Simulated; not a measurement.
# P₂H₄ (singlet): PBE, r2SCAN, PBE0, B3LYP, r2SCANh, wB97M-V, B2PLYP over vertical spin and charge gaps and displaced geometries, cc-pVDZ, part 2 of 3

Gaussian basis; cc-pVDZ, all electrons in the functionals, frozen cores in the correlation of double hybrids and RPA. The steps go on from the part before.

## Step 16: PBE0, displaced geometry v2

Input file in.yaml:

```yaml
crystal:
  periodic: [false, false, false]
  atoms:
    - {symbol: P, position_ang: [-0.051829, 0.000347, 1.102442]}
    - {symbol: P, position_ang: [0.047140, 0.008720, -1.098113]}
    - {symbol: H, position_ang: [0.826142, -1.046463, 1.311497]}
    - {symbol: H, position_ang: [0.909252, 0.943786, 1.329711]}
    - {symbol: H, position_ang: [-0.862416, -1.120865, -1.396604]}
    - {symbol: H, position_ang: [-0.728884, 0.944917, -1.377638]}
basis:
  gaussian: {orbitals: cc-pVDZ}
hamiltonian: {xc: {name: PBE0}}
output: {orbitals: {seedname: orbitals}}
```

Command:

```bash
$ dft run in.yaml --threads 1 --pin off --events-out ev --progress --plain --max-ram 2393MiB
```

Output, shortened:

```text
Functional definition: PBE0
  name "PBE0"
  cite "Adamo & Barone, J. Chem. Phys. 110, 6158 (1999) doi:10.1063/1.478522"
  cite "Perdew, Burke & Ernzerhof, Phys. Rev. Lett. 77, 3865 (1996) doi:10.1103/PhysRevLett.77.3865"
  parent pbe
[...]
557 factors; integrals over basis functions are off by at most 1.2e-3 eV
[...]
mean field -18634.54753276 eV, -684.8069908789 hartree, gradient 3.9e-5 eV, S^2 0.000000; 0 other end points of the search recorded, 0 dependent functions left out
reference -18634.54755299 eV, -684.8069916225 hartree; 17, 17 occupied and 39, 39 virtual orbitals, 557 factors
Total energy: -18634.54755299 eV, -684.8069916225 hartree
```

Wall time 2.3 s (1 thread of Intel Xeon at 2.50GHz, shared host).

From charge 0, singlet: +68.1 kJ/mol.

## Step 17: B3LYP, charge 0, singlet

Input file in.yaml:

```yaml
crystal:
  periodic: [false, false, false]
  atoms:
    - {symbol: P, position_ang: [-0.131922, 0.000000, 1.106074]}
    - {symbol: P, position_ang: [0.131922, 0.000000, -1.106074]}
    - {symbol: H, position_ang: [0.834303, -1.022760, 1.311716]}
    - {symbol: H, position_ang: [0.834305, 1.022759, 1.311716]}
    - {symbol: H, position_ang: [-0.834305, -1.022759, -1.311716]}
    - {symbol: H, position_ang: [-0.834303, 1.022760, -1.311716]}
basis:
  gaussian: {orbitals: cc-pVDZ}
hamiltonian: {xc: {name: B3LYP}}
```

Launched as before.

Output, shortened:

```text
Functional definition: B3LYP
  name "B3LYP"
  cite "Stephens, Devlin, Chabalowski & Frisch, J. Phys. Chem. 98, 11623 (1994) doi:10.1021/j100096a001"
  cite "Becke, Phys. Rev. A 38, 3098 (1988) doi:10.1103/PhysRevA.38.3098"
  cite "Lee, Yang & Parr, Phys. Rev. B 37, 785 (1988) doi:10.1103/PhysRevB.37.785"
  cite "Vosko, Wilk & Nusair, Can. J. Phys. 58, 1200 (1980) doi:10.1139/p80-159"
[...]
556 factors; integrals over basis functions are off by at most 1.2e-3 eV
[...]
mean field -18643.45263735 eV, -685.1342474367 hartree, gradient 1.8e-5 eV, S^2 0.000000; 0 other end points of the search recorded, 0 dependent functions left out
reference -18643.45283951 eV, -685.1342548657 hartree; 17, 17 occupied and 39, 39 virtual orbitals, 556 factors
Total energy: -18643.45283951 eV, -685.1342548657 hartree
```

Run time: 2.1 s. Hardware: 1 thread of Intel Xeon at 2.50GHz, shared host.

## Step 18: B3LYP, charge 0, triplet

Edit in.yaml of step 17 so:

```diff
@@ -11,2 +11,3 @@
   gaussian: {orbitals: cc-pVDZ}
+magnetization: {spin_polarized: true, initial_magnetization: 2}
 hamiltonian: {xc: {name: B3LYP}}
```

The command is unchanged.

Output, shortened:

```text
Functional definition: B3LYP
  name "B3LYP"
  cite "Stephens, Devlin, Chabalowski & Frisch, J. Phys. Chem. 98, 11623 (1994) doi:10.1021/j100096a001"
  cite "Becke, Phys. Rev. A 38, 3098 (1988) doi:10.1103/PhysRevA.38.3098"
  cite "Lee, Yang & Parr, Phys. Rev. B 37, 785 (1988) doi:10.1103/PhysRevB.37.785"
  cite "Vosko, Wilk & Nusair, Can. J. Phys. 58, 1200 (1980) doi:10.1139/p80-159"
[...]
556 factors; integrals over basis functions are off by at most 1.2e-3 eV
[...]
mean field -18638.87364629 eV, -684.9659726189 hartree, gradient 9.7e-6 eV, S^2 2.004978; 2 other end points of the search recorded, 0 dependent functions left out
reference -18638.87384626 eV, -684.9659799675 hartree; 18, 16 occupied and 38, 40 virtual orbitals, 556 factors
Total energy: -18638.87384626 eV, -684.9659799675 hartree
```

Wall time 4.7 s (1 thread of Intel Xeon at 2.50GHz, shared host).

From the report: ⟨S²⟩ of the determinant 2.005 (pure triplet: 2.00).

From charge 0, singlet: +441.8 kJ/mol.

## Step 19: B3LYP, charge 1, doublet

Edit in.yaml of step 18 so:

```diff
@@ -11,3 +11,4 @@
   gaussian: {orbitals: cc-pVDZ}
-magnetization: {spin_polarized: true, initial_magnetization: 2}
+total_charge: 1
+magnetization: {spin_polarized: true, initial_magnetization: 1}
 hamiltonian: {xc: {name: B3LYP}}
```

Launched as before.

Output, shortened:

```text
Functional definition: B3LYP
  name "B3LYP"
  cite "Stephens, Devlin, Chabalowski & Frisch, J. Phys. Chem. 98, 11623 (1994) doi:10.1021/j100096a001"
  cite "Becke, Phys. Rev. A 38, 3098 (1988) doi:10.1103/PhysRevA.38.3098"
  cite "Lee, Yang & Parr, Phys. Rev. B 37, 785 (1988) doi:10.1103/PhysRevB.37.785"
  cite "Vosko, Wilk & Nusair, Can. J. Phys. 58, 1200 (1980) doi:10.1139/p80-159"
[...]
556 factors; integrals over basis functions are off by at most 1.2e-3 eV
[...]
mean field -18634.43678130 eV, -684.8029208380 hartree, gradient 1.1e-5 eV, S^2 0.759242; 0 other end points of the search recorded, 0 dependent functions left out
reference -18634.43698514 eV, -684.8029283289 hartree; 17, 16 occupied and 39, 40 virtual orbitals, 556 factors
Total energy: -18634.43698514 eV, -684.8029283289 hartree
```

Run time: 4 s. Hardware: 1 thread of Intel Xeon at 2.50GHz, shared host.

From the report: ⟨S²⟩ of the determinant 0.759 (pure doublet: 0.75).

From charge 0, singlet: +869.9 kJ/mol.

## Step 20: B3LYP, displaced geometry v1

Input file in.yaml:

```yaml
crystal:
  periodic: [false, false, false]
  atoms:
    - {symbol: P, position_ang: [-0.129379, 0.007524, 1.114235]}
    - {symbol: P, position_ang: [0.133632, -0.008619, -1.109067]}
    - {symbol: H, position_ang: [0.883977, -0.972069, 1.266110]}
    - {symbol: H, position_ang: [0.781202, 1.010636, 1.295913]}
    - {symbol: H, position_ang: [-0.929792, -1.018703, -1.379009]}
    - {symbol: H, position_ang: [-0.866080, 1.013797, -1.341824]}
basis:
  gaussian: {orbitals: cc-pVDZ}
hamiltonian: {xc: {name: B3LYP}}
```

Launched as before.

Output, shortened:

```text
Functional definition: B3LYP
  name "B3LYP"
  cite "Stephens, Devlin, Chabalowski & Frisch, J. Phys. Chem. 98, 11623 (1994) doi:10.1021/j100096a001"
  cite "Becke, Phys. Rev. A 38, 3098 (1988) doi:10.1103/PhysRevA.38.3098"
  cite "Lee, Yang & Parr, Phys. Rev. B 37, 785 (1988) doi:10.1103/PhysRevB.37.785"
  cite "Vosko, Wilk & Nusair, Can. J. Phys. 58, 1200 (1980) doi:10.1139/p80-159"
[...]
557 factors; integrals over basis functions are off by at most 1.2e-3 eV
[...]
mean field -18643.35939707 eV, -685.1308209193 hartree, gradient 8.5e-5 eV, S^2 0.000000; 0 other end points of the search recorded, 0 dependent functions left out
reference -18643.35960243 eV, -685.1308284664 hartree; 17, 17 occupied and 39, 39 virtual orbitals, 557 factors
Total energy: -18643.35960243 eV, -685.1308284664 hartree
```

Run time: 2.4 s. Hardware: 1 thread of Intel Xeon at 2.50GHz, shared host.

From charge 0, singlet: +9.0 kJ/mol.

## Step 21: B3LYP, displaced geometry v2

Input file in.yaml:

```yaml
crystal:
  periodic: [false, false, false]
  atoms:
    - {symbol: P, position_ang: [-0.051829, 0.000347, 1.102442]}
    - {symbol: P, position_ang: [0.047140, 0.008720, -1.098113]}
    - {symbol: H, position_ang: [0.826142, -1.046463, 1.311497]}
    - {symbol: H, position_ang: [0.909252, 0.943786, 1.329711]}
    - {symbol: H, position_ang: [-0.862416, -1.120865, -1.396604]}
    - {symbol: H, position_ang: [-0.728884, 0.944917, -1.377638]}
basis:
  gaussian: {orbitals: cc-pVDZ}
hamiltonian: {xc: {name: B3LYP}}
```

Same command.

Output, shortened:

```text
Functional definition: B3LYP
  name "B3LYP"
  cite "Stephens, Devlin, Chabalowski & Frisch, J. Phys. Chem. 98, 11623 (1994) doi:10.1021/j100096a001"
  cite "Becke, Phys. Rev. A 38, 3098 (1988) doi:10.1103/PhysRevA.38.3098"
  cite "Lee, Yang & Parr, Phys. Rev. B 37, 785 (1988) doi:10.1103/PhysRevB.37.785"
  cite "Vosko, Wilk & Nusair, Can. J. Phys. 58, 1200 (1980) doi:10.1139/p80-159"
[...]
557 factors; integrals over basis functions are off by at most 1.2e-3 eV
[...]
mean field -18642.75210361 eV, -685.1085032965 hartree, gradient 1.1e-5 eV, S^2 0.000000; 0 other end points of the search recorded, 0 dependent functions left out
reference -18642.75230665 eV, -685.1085107582 hartree; 17, 17 occupied and 39, 39 virtual orbitals, 557 factors
Total energy: -18642.75230665 eV, -685.1085107582 hartree
```

Run time: 2.4 s. Hardware: 1 thread of Intel Xeon at 2.50GHz, shared host.

From charge 0, singlet: +67.6 kJ/mol.

## Step 22: r2SCANh, charge 0, singlet

Input file in.yaml:

```yaml
crystal:
  periodic: [false, false, false]
  atoms:
    - {symbol: P, position_ang: [-0.131922, 0.000000, 1.106074]}
    - {symbol: P, position_ang: [0.131922, 0.000000, -1.106074]}
    - {symbol: H, position_ang: [0.834303, -1.022760, 1.311716]}
    - {symbol: H, position_ang: [0.834305, 1.022759, 1.311716]}
    - {symbol: H, position_ang: [-0.834305, -1.022759, -1.311716]}
    - {symbol: H, position_ang: [-0.834303, 1.022760, -1.311716]}
basis:
  gaussian: {orbitals: cc-pVDZ}
hamiltonian: {xc: {name: r2SCANh}}
```

Launched as before.

Output, shortened:

```text
Functional definition: r2SCANh
  name "r2SCANh"
  cite "Bursch, Neugebauer, Ehlert & Grimme, J. Chem. Phys. 156, 134105 (2022) doi:10.1063/5.0086040"
  cite "Furness, Kaplan, Ning, Perdew & Sun, J. Phys. Chem. Lett. 11, 8208 (2020) doi:10.1021/acs.jpclett.0c02405"
  cite "Furness, Kaplan, Ning, Perdew & Sun, J. Phys. Chem. Lett. 11, 9248 (2020) doi:10.1021/acs.jpclett.0c03077"
  parent r2scan
[...]
556 factors; integrals over basis functions are off by at most 1.2e-3 eV
[...]
mean field -18640.75329247 eV, -685.0350483420 hartree, gradient 5.9e-5 eV, S^2 0.000000; 0 other end points of the search recorded, 0 dependent functions left out
reference -18640.75329950 eV, -685.0350486002 hartree; 17, 17 occupied and 39, 39 virtual orbitals, 556 factors
Total energy: -18640.75329950 eV, -685.0350486002 hartree
```

It took 3.8 s on 1 thread of Intel Xeon at 2.50GHz, shared host.

## Step 23: r2SCANh, charge 0, triplet

Edit in.yaml of step 22 so:

```diff
@@ -11,2 +11,3 @@
   gaussian: {orbitals: cc-pVDZ}
+magnetization: {spin_polarized: true, initial_magnetization: 2}
 hamiltonian: {xc: {name: r2SCANh}}
```

Launched as before.

Output, shortened:

```text
Functional definition: r2SCANh
  name "r2SCANh"
  cite "Bursch, Neugebauer, Ehlert & Grimme, J. Chem. Phys. 156, 134105 (2022) doi:10.1063/5.0086040"
  cite "Furness, Kaplan, Ning, Perdew & Sun, J. Phys. Chem. Lett. 11, 8208 (2020) doi:10.1021/acs.jpclett.0c02405"
  cite "Furness, Kaplan, Ning, Perdew & Sun, J. Phys. Chem. Lett. 11, 9248 (2020) doi:10.1021/acs.jpclett.0c03077"
  parent r2scan
[...]
556 factors; integrals over basis functions are off by at most 1.2e-3 eV
[...]
mean field -18636.31712898 eV, -684.8720223407 hartree, gradient 1.0e-5 eV, S^2 2.008846; 2 other end points of the search recorded, 0 dependent functions left out
reference -18636.31713719 eV, -684.8720226421 hartree; 18, 16 occupied and 38, 40 virtual orbitals, 556 factors
Total energy: -18636.31713719 eV, -684.8720226421 hartree
```

Run time: 7 s. Hardware: 1 thread of Intel Xeon at 2.50GHz, shared host.

From the report: ⟨S²⟩ of the determinant 2.009 (pure triplet: 2.00).

From charge 0, singlet: +428.0 kJ/mol.

## Step 24: r2SCANh, displaced geometry v2

Input file in.yaml:

```yaml
crystal:
  periodic: [false, false, false]
  atoms:
    - {symbol: P, position_ang: [-0.051829, 0.000347, 1.102442]}
    - {symbol: P, position_ang: [0.047140, 0.008720, -1.098113]}
    - {symbol: H, position_ang: [0.826142, -1.046463, 1.311497]}
    - {symbol: H, position_ang: [0.909252, 0.943786, 1.329711]}
    - {symbol: H, position_ang: [-0.862416, -1.120865, -1.396604]}
    - {symbol: H, position_ang: [-0.728884, 0.944917, -1.377638]}
basis:
  gaussian: {orbitals: cc-pVDZ}
hamiltonian: {xc: {name: r2SCANh}}
```

Launched as before.

Output, shortened:

```text
Functional definition: r2SCANh
  name "r2SCANh"
  cite "Bursch, Neugebauer, Ehlert & Grimme, J. Chem. Phys. 156, 134105 (2022) doi:10.1063/5.0086040"
  cite "Furness, Kaplan, Ning, Perdew & Sun, J. Phys. Chem. Lett. 11, 8208 (2020) doi:10.1021/acs.jpclett.0c02405"
  cite "Furness, Kaplan, Ning, Perdew & Sun, J. Phys. Chem. Lett. 11, 9248 (2020) doi:10.1021/acs.jpclett.0c03077"
  parent r2scan
[...]
557 factors; integrals over basis functions are off by at most 1.2e-3 eV
[...]
mean field -18640.05421411 eV, -685.0093576861 hartree, gradient 5.4e-5 eV, S^2 0.000000; 0 other end points of the search recorded, 0 dependent functions left out
reference -18640.05422122 eV, -685.0093579471 hartree; 17, 17 occupied and 39, 39 virtual orbitals, 557 factors
Total energy: -18640.05422122 eV, -685.0093579471 hartree
```

Run time: 3.6 s. Hardware: 1 thread of Intel Xeon at 2.50GHz, shared host.

From charge 0, singlet: +67.5 kJ/mol.

## Step 25: wB97M-V, charge 0, singlet

Input file in.yaml:

```yaml
crystal:
  periodic: [false, false, false]
  atoms:
    - {symbol: P, position_ang: [-0.131922, 0.000000, 1.106074]}
    - {symbol: P, position_ang: [0.131922, 0.000000, -1.106074]}
    - {symbol: H, position_ang: [0.834303, -1.022760, 1.311716]}
    - {symbol: H, position_ang: [0.834305, 1.022759, 1.311716]}
    - {symbol: H, position_ang: [-0.834305, -1.022759, -1.311716]}
    - {symbol: H, position_ang: [-0.834303, 1.022760, -1.311716]}
basis:
  gaussian: {orbitals: cc-pVDZ}
hamiltonian: {xc: {name: wB97M-V}}
output: {orbitals: {seedname: orbitals}}
```

The command is unchanged.

Output, shortened:

```text
Functional definition: wB97M-V
  name "wB97M-V"
  cite "Mardirossian & Head-Gordon, J. Chem. Phys. 144, 214110 (2016) doi:10.1063/1.4952647"
  cite "Becke, J. Chem. Phys. 107, 8554 (1997) doi:10.1063/1.475007"
  cite "Vydrov & Van Voorhis, J. Chem. Phys. 133, 244103 (2010) doi:10.1063/1.3521275"
  # Of w^i u^j: cxij and so on, Table III.
[...]
  gx(w, u) = 1 - cx + cx01*u + cx10*w
[...]
556 factors; integrals over basis functions are off by at most 1.2e-3 eV
184 factors; integrals over basis functions are off by at most 7.3e-6 eV
[...]
mean field -18640.73388511 eV, -685.0343351347 hartree, gradient 7.1e-5 eV, S^2 0.000000; 0 other end points of the search recorded, 0 dependent functions left out
reference -18640.73391853 eV, -685.0343363629 hartree; 17, 17 occupied and 39, 39 virtual orbitals, 556 factors
Total energy: -18640.73391853 eV, -685.0343363629 hartree
```

Run time: 8.5 s. Hardware: 1 thread of Intel Xeon at 2.50GHz, shared host.

## Step 26: wB97M-V, charge 0, triplet

Edit in.yaml of step 25 so:

```diff
@@ -11,3 +11,4 @@
   gaussian: {orbitals: cc-pVDZ}
+magnetization: {spin_polarized: true, initial_magnetization: 2}
 hamiltonian: {xc: {name: wB97M-V}}
-output: {orbitals: {seedname: orbitals}}
+output: {forces: true, orbitals: {seedname: orbitals}}
```

Launched as before.

Output:

```text
Functional definition: wB97M-V
  name "wB97M-V"
  cite "Mardirossian & Head-Gordon, J. Chem. Phys. 144, 214110 (2016) doi:10.1063/1.4952647"
  cite "Becke, J. Chem. Phys. 107, 8554 (1997) doi:10.1063/1.475007"
  cite "Vydrov & Van Voorhis, J. Chem. Phys. 133, 244103 (2010) doi:10.1063/1.3521275"
  # Of w^i u^j: cxij and so on, Table III.
  parameter omega = 0.3/bohr
  parameter cx = 0.15
  parameter cx01 = 1.007
  parameter cx10 = 0.259
  parameter css00 = 0.443
  parameter css04 = -1.437
  parameter css10 = -4.535
  parameter css20 = -3.390
  parameter css43 = 4.278
  parameter cos00 = 1.000
  parameter cos10 = 1.358
  parameter cos20 = 2.924
  parameter cos21 = -8.812
  parameter cos60 = -1.390
  parameter cos61 = 9.142
  parameter b = 6.0
  parameter c = 0.01
  gx(w, u) = 1 - cx + cx01*u + cx10*w
  gss(w, u) = css00 + css04*u^4 + css10*w + css20*w^2 + css43*w^4*u^3
  gos(w, u) = cos00 + cos10*w + (cos20 + cos21*u)*w^2 + (cos60 + cos61*u)*w^6
  exchange = spin_sum(e_x_unif_sr(omega)*gx(b97_w, b97_u_x)) + cx*exact_x_sr(omega) + exact_x_lr(omega)
  correlation = spin_sum(e_c_pw_mod_same_spin*gss(b97_w, b97_u_same))
      + integral(e_c_pw_mod_opposite_spin*gos(b97_w_opposite, b97_u_opposite)) + vv10(b, c)
556 factors; integrals over basis functions are off by at most 1.2e-3 eV
184 factors; integrals over basis functions are off by at most 7.3e-6 eV
mean field evaluation 1: about -18635.3983 eV, gradient 5.3e0 eV
mean field evaluation 2: about -18635.7170 eV, gradient 2.0e0 eV
mean field evaluation 4: about -18635.7940 eV, gradient 4.3e-1 eV
mean field evaluation 8: about -18635.8870 eV, gradient 8.4e-2 eV
mean field evaluation 16: about -18635.8874 eV, gradient 1.1e-4 eV
mean field -18635.88742655 eV, -684.8562310675 hartree, gradient 1.5e-5 eV, S^2 2.004959; 2 other end points of the search recorded, 0 dependent functions left out
the calculation of the forces begins
reference -18635.88745938 eV, -684.8562322740 hartree; 18, 16 occupied and 38, 40 virtual orbitals, 556 factors
Total energy: -18635.88745938 eV, -684.8562322740 hartree
Atom 0 at    -0.131922     0.000000     1.106074 Å, force     0.432495    -0.000000     4.345876 eV/Å
Atom 1 at     0.131922     0.000000    -1.106074 Å, force    -0.432495     0.000000    -4.345876 eV/Å
Atom 2 at     0.834303    -1.022760     1.311716 Å, force    -0.283427    -0.260439     0.184666 eV/Å
Atom 3 at     0.834305     1.022759     1.311716 Å, force    -0.283426     0.260439     0.184666 eV/Å
Atom 4 at    -0.834305    -1.022759    -1.311716 Å, force     0.283426    -0.260439    -0.184666 eV/Å
Atom 5 at    -0.834303     1.022760    -1.311716 Å, force     0.283427     0.260439    -0.184666 eV/Å
Dipole moment:    -0.000000    -0.000000     0.000000 e Å
```

Run time: 18 s. Hardware: 1 thread of Intel Xeon at 2.50GHz, shared host.

From the report: ⟨S²⟩ of the determinant 2.005 (pure triplet: 2.00).

From charge 0, singlet: +467.6 kJ/mol.

## Step 27: wB97M-V, charge 1, doublet

Edit in.yaml of step 26 so:

```diff
@@ -11,4 +11,5 @@
   gaussian: {orbitals: cc-pVDZ}
-magnetization: {spin_polarized: true, initial_magnetization: 2}
+total_charge: 1
+magnetization: {spin_polarized: true, initial_magnetization: 1}
 hamiltonian: {xc: {name: wB97M-V}}
-output: {forces: true, orbitals: {seedname: orbitals}}
+output: {orbitals: {seedname: orbitals}}
```

Same command.

Output, shortened:

```text
Functional definition: wB97M-V
  name "wB97M-V"
  cite "Mardirossian & Head-Gordon, J. Chem. Phys. 144, 214110 (2016) doi:10.1063/1.4952647"
  cite "Becke, J. Chem. Phys. 107, 8554 (1997) doi:10.1063/1.475007"
  cite "Vydrov & Van Voorhis, J. Chem. Phys. 133, 244103 (2010) doi:10.1063/1.3521275"
  # Of w^i u^j: cxij and so on, Table III.
[...]
  gx(w, u) = 1 - cx + cx01*u + cx10*w
[...]
556 factors; integrals over basis functions are off by at most 1.2e-3 eV
184 factors; integrals over basis functions are off by at most 7.3e-6 eV
[...]
mean field -18631.58566383 eV, -684.6981442033 hartree, gradient 4.9e-5 eV, S^2 0.761930; 0 other end points of the search recorded, 0 dependent functions left out
reference -18631.58569702 eV, -684.6981454233 hartree; 17, 16 occupied and 39, 40 virtual orbitals, 556 factors
Total energy: -18631.58569702 eV, -684.6981454233 hartree
```

It took 14 s on 1 thread of Intel Xeon at 2.50GHz, shared host.

From the report: ⟨S²⟩ of the determinant 0.762 (pure doublet: 0.75).

From charge 0, singlet: +882.7 kJ/mol.

## Step 28: wB97M-V, displaced geometry v1

Input file in.yaml:

```yaml
crystal:
  periodic: [false, false, false]
  atoms:
    - {symbol: P, position_ang: [-0.129379, 0.007524, 1.114235]}
    - {symbol: P, position_ang: [0.133632, -0.008619, -1.109067]}
    - {symbol: H, position_ang: [0.883977, -0.972069, 1.266110]}
    - {symbol: H, position_ang: [0.781202, 1.010636, 1.295913]}
    - {symbol: H, position_ang: [-0.929792, -1.018703, -1.379009]}
    - {symbol: H, position_ang: [-0.866080, 1.013797, -1.341824]}
basis:
  gaussian: {orbitals: cc-pVDZ}
hamiltonian: {xc: {name: wB97M-V}}
output: {orbitals: {seedname: orbitals}}
```

Launched as before.

Output, shortened:

```text
Functional definition: wB97M-V
  name "wB97M-V"
  cite "Mardirossian & Head-Gordon, J. Chem. Phys. 144, 214110 (2016) doi:10.1063/1.4952647"
  cite "Becke, J. Chem. Phys. 107, 8554 (1997) doi:10.1063/1.475007"
  cite "Vydrov & Van Voorhis, J. Chem. Phys. 133, 244103 (2010) doi:10.1063/1.3521275"
  # Of w^i u^j: cxij and so on, Table III.
[...]
  gx(w, u) = 1 - cx + cx01*u + cx10*w
[...]
557 factors; integrals over basis functions are off by at most 1.2e-3 eV
184 factors; integrals over basis functions are off by at most 8.4e-6 eV
[...]
mean field -18640.63342693 eV, -685.0306433646 hartree, gradient 4.2e-5 eV, S^2 0.000000; 0 other end points of the search recorded, 0 dependent functions left out
reference -18640.63346038 eV, -685.0306445939 hartree; 17, 17 occupied and 39, 39 virtual orbitals, 557 factors
Total energy: -18640.63346038 eV, -685.0306445939 hartree
```

Run time: 8.5 s. Hardware: 1 thread of Intel Xeon at 2.50GHz, shared host.

From charge 0, singlet: +9.7 kJ/mol.

## Step 29: wB97M-V, displaced geometry v2

Input file in.yaml:

```yaml
crystal:
  periodic: [false, false, false]
  atoms:
    - {symbol: P, position_ang: [-0.051829, 0.000347, 1.102442]}
    - {symbol: P, position_ang: [0.047140, 0.008720, -1.098113]}
    - {symbol: H, position_ang: [0.826142, -1.046463, 1.311497]}
    - {symbol: H, position_ang: [0.909252, 0.943786, 1.329711]}
    - {symbol: H, position_ang: [-0.862416, -1.120865, -1.396604]}
    - {symbol: H, position_ang: [-0.728884, 0.944917, -1.377638]}
basis:
  gaussian: {orbitals: cc-pVDZ}
hamiltonian: {xc: {name: wB97M-V}}
output: {orbitals: {seedname: orbitals}}
```

Launched as before.

Output, shortened:

```text
Functional definition: wB97M-V
  name "wB97M-V"
  cite "Mardirossian & Head-Gordon, J. Chem. Phys. 144, 214110 (2016) doi:10.1063/1.4952647"
  cite "Becke, J. Chem. Phys. 107, 8554 (1997) doi:10.1063/1.475007"
  cite "Vydrov & Van Voorhis, J. Chem. Phys. 133, 244103 (2010) doi:10.1063/1.3521275"
  # Of w^i u^j: cxij and so on, Table III.
[...]
  gx(w, u) = 1 - cx + cx01*u + cx10*w
[...]
557 factors; integrals over basis functions are off by at most 1.2e-3 eV
184 factors; integrals over basis functions are off by at most 8.4e-6 eV
[...]
mean field -18640.05218942 eV, -685.0092832800 hartree, gradient 7.0e-5 eV, S^2 0.000000; 0 other end points of the search recorded, 0 dependent functions left out
reference -18640.05222254 eV, -685.0092844973 hartree; 17, 17 occupied and 39, 39 virtual orbitals, 557 factors
Total energy: -18640.05222254 eV, -685.0092844973 hartree
```

It took 8.5 s on 1 thread of Intel Xeon at 2.50GHz, shared host.

From charge 0, singlet: +65.8 kJ/mol.

(Part 2 of 3 ends here.)
